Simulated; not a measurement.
TiS₂ (CdI2 type, P-3m1), LDA (plane waves, PAW), all energies at zero smearing, with the estimated change up to a 700 eV cutoff added, with one set of potentials and settings (totals compare only within such a set). Cell of 3 atoms (1 Ti, 2 S): -4193.498 eV.

```tsv
element	reference phase	E (eV/atom)
Ti	P6/mmm, 3 atoms in the cell	-2450.3259
S	Fddd, 32 atoms in the cell	-869.4931
```

Formation energy per atom, worked out: (-4193.498 − 1×(-2450.3259) − 2×(-869.4931))/3 = -1.395 eV/atom (-135 kJ per mol of atoms), at 0 K, without zero-point energy or fitted corrections.

Measured, for comparison: ΔH_f (eV/atom) -1.41 [room temperature; 298 K; as given in Yubo Zhang, Daniil A. Kitchaev, Julia Yang et al., npj Computational Materials (2018), doi:10.1038/s41524-018-0065-z] against -1.40. The calculation is for a static lattice.

The cell was relaxed with LDA under the symmetry of its start. The run is not spin-polarised. A crystal of weakly bound layers computed without a dispersion correction: the cell and the soft elastic constants depend strongly on that. The references are the lowest solids computed at this level, not always the standard phases.

Potentials: the later of the program's two PAW sets.
